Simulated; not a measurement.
With DFT-PBE with PAW potentials, BeTe in the zinc blende structure (F-43m) relaxes to a = 5.664 Å. Te has 4 nearest neighbours from 2.45 Å (tetrahedral); Be has 4 nearest neighbours from 2.45 Å (tetrahedral). Against the elements it lies at -0.36 eV/atom, with no fitted shifts.

It is gapped at this level: 2.03 eV (indirect). The valence maximum lies at Γ and the conduction minimum at X (3 equivalent valleys). The screened hybrid HSE06 puts the gap at 2.70 eV. Gap from PBE with spin–orbit coupling: 1.74 eV. The electron mass is 0.26, 0.26, 1.9 mₑ (principal values).

The bulk modulus is 56.4 GPa. The relaxed-ion elastic constants in GPa are C11 = 96.5, C12 = 36.4, C44 = 49.4. The elastic constants imply a Debye temperature near 331 K. Perturbation theory gives ε∞ = 7.41. Letting the ions move raises it to ε0 = 8.57. Born charges are Te -1.36, Be +1.36 e. Without the LO–TO term the highest mode at Γ lies at 454 cm⁻¹. Bader charges are Te -1.47, Be +1.47 e.

Measured, for comparison: gap (eV) 2.80 [temperature not stated; as given in arXiv:1807.05623] against 2.03 (1.74 with spin–orbit coupling); HSE06 2.70; a (Å) 5.626 [temperature not stated; as given in Fabio Bernardini, Maria Peressi, Vincenzo Fiorentini, Physical review. B, Condensed matter (2000), arXiv:cond-mat/0007180] against 5.664; B₀ (GPa) 67.0 [room temperature; as given in arXiv:2303.01780] against 56.4. The calculation is for a static lattice.

Symmetry was held in the PBE relaxation; of distortions, only those at the zone centre were tested. The references are the lowest solids computed at this level, not always the standard phases. Spin–orbit coupling is left out wherever it is not named.

Potentials: the later of the program's two PAW sets.
